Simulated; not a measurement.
Candidates compared on computed values. In a compensated collinear magnet the operation that maps up-spin sites onto down-spin sites decides the bands: a translation or an inversion keeps both spins degenerate everywhere, while a rotation or mirror alone allows splitting without spin–orbit coupling (an altermagnet).

MnF2 serves as the reference. Splitting is the largest difference between spin-up and spin-down bands on the standard k path, from 1.5 eV below to 1.5 eV above the band edges or Fermi level.

Levels of theory: sublattices related by: symmetry analysis of the relaxed cell; splitting, gap: r²SCAN, the compensated collinear order computed, no spin–orbit coupling; volume per atom: r²SCAN, relaxed cell.

Model phases, started by placing the elements on a structure type or from a typed cell, with no claim that they are known: NiO (nearly rock salt). Not checked to be the ambient phase: Co3O4 (Fd-3m, cF56). Magnetic states: MnF2 antiferromagnetic, the lowest of the collinear orders tried; MnO2 antiferromagnetic, the lowest of the collinear orders tried; NiO (nearly rock salt) antiferromagnetic, the lowest of the collinear orders tried; Co3O4 (Fd-3m, cF56) antiferromagnetic, the lowest of the collinear orders tried. No Hubbard U is applied to MnF2, MnO2, NiO (nearly rock salt), Co3O4 (Fd-3m, cF56); semilocal functionals delocalise d and f states too much, which shrinks gaps and can make false metals. Spin–orbit coupling is left out unless named.

| crystal | sublattices related by | splitting on the path (meV) | gap (eV) | V (Å³/atom) | measured T_N (K) |
|---|---|---|---|---|---|
| MnF2 (rutile), reference | rotation or mirror only | 195 | 3.00 | 13.01 | 67.3 |
| MnO2 (rutile) | rotation or mirror only | 649 | 0.38 | 9.16 | 92 |
| NiO (nearly rock salt) | translation | 0 | 2.37 | 9.02 | – |
| Co3O4 (Fd-3m, cF56) | inversion | 0 | 1.09 | 9.29 | – |

Model: ratio = splitting/25.85 meV, with k_BT at 300 K as a mere energy scale: MnF2 and MnO2 lose their magnetic order, and with it this splitting, far below 300 K.

Problem. From the table, find splitting over k_BT for MnO2.

Solution. 
1. splitting over k_BT: 649/25.85 = 25.1

Problem. Which order results for splitting over k_BT (highest first)?

Solution. The same steps for every row:

```
crystal                   splitting/k_BT at 300 K
------------------------  -----------------------
MnF2 (rutile), reference                      7.5
MnO2 (rutile)                                25.1
NiO (nearly rock salt)                        0.0
Co3O4 (Fd-3m, cF56)                           0.0
```

Ranking by splitting over k_BT, highest first: MnO2 (25.1 ± 2.5), MnF2 (7.5 ± 0.79), NiO (nearly rock salt) (0.0 ± 0.24) ≈ Co3O4 (Fd-3m, cF56) (0.0 ± 0.24). The ± follows from allowances picked for this note (splitting 10 % and 5 meV, 0.15 on the figure itself), carried to first order and added in quadrature; ≈ joins neighbours closer than their two ± added in quadrature. 1 of the 3 others clearly beat the reference on this figure.

Altermagnet by symmetry in the collinear order computed: MnF2, MnO2 (whose measured order is helical, so its class here is that of a model order). The others are spin-degenerate by symmetry.

The class belongs to the spin order computed, the lowest of at most a few collinear ones; another order changes it. Where several phases of a formula are at hand, those over 0.1 eV/atom above the lowest were not drawn (by r²SCAN where it compared them, else by the largest value; a layered or molecular lowest phase counts only with a dispersion term); other phases could lie lower still. Rows are a sample of compensated magnets, kept where two or more show a splitting; agreement with measurement did not enter. Limits of the draw: moments over 0.3 μB, a splitting over 5 meV where a rotation links the moments and under it elsewhere. As a rule kept out of such tables: 4f compounds, cells found unstable in the tests at hand, and runs set to a pressure or over 12 % in volume from the crystal's fullest run. A dash marks a value that is not given here.

A measured value of the kinds listed is shown where the reference table holds a checked lead value of that kind for the structure, not marked there as doubtful, approximate or recalled, whatever its agreement with ours; values from the Materials Project, the COD, web pages and sources after 2024 are not used, and direct gaps only where our runs find the gap direct. Sources of the measured entries: MnF2 T_N (temperature not stated), as given in Mosleh et al. 2023, arXiv:2308.02026. MnO2 T_N (paramagnet to helical antiferromagnet; temperature not stated), as given in Mahajan et al. 2021, arXiv:2106.00520. Differences from them hold thermal and zero-point effects unless the basis says static lattice.
